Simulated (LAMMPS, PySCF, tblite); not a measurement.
# Rock-salt LiCl, bulk modulus

Reference value: 38.7 GPa (measured, 0 K value with the zero-point phonon effect removed, our sources range from 37.3 to 38.7; as tabulated in Mejia-Rodriguez and Trickey (2018), arXiv:1807.09216).

**Question.** What do ionic model joung2008, IPEA1-xTB, PBE, PBE0, MP2 give, and how far is each from the reference?

**Answer.** 
```csv
level (code),value (GPa),cell (Å³/atom),error (%)
"ionic model joung2008 (rigid ions, set for SPC/E water, LAMMPS)",59.5,17.60,+54
IPEA1-xTB (tblite),67.3,13.18,+74
PBE (PySCF),31.7 ± 1.0,17.14,-18.1
PBE0 (PySCF),34.0 ± 1,16.68,-12.1
MP2 (PySCF),40.0 ± 1,15.75,+3.4
```

Leaving aside IPEA1-xTB (doubt noted below): Once the reference is moved by up to 3.6 % (a margin picked here for doubts on the reference and the settings) and values within 1.7 % count as equal, the nearest can be MP2 (+3.4 %) or PBE0 (-12.1 %). Farthest off among them: ionic model joung2008 (+54 %).

A ± on a computed value is a rough bar: the spread of its extrapolation, a floor set from checks against published values, or a statistical error. IPEA1-xTB: the relaxed volume lies over a fifth from the starting cell. IPEA1-xTB: this parameter set was refitted to ionisation energies, not structures. IPEA1-xTB: the run uses a supercell at the zone centre in place of a k mesh. Each level is taken at its own relaxed cell.

Empirical potentials (ionic model joung2008) are fitted to chosen data: where that held the value shown, agreement is built in, and what lay outside the fit can be far off.

Differences are worked out from the printed values.
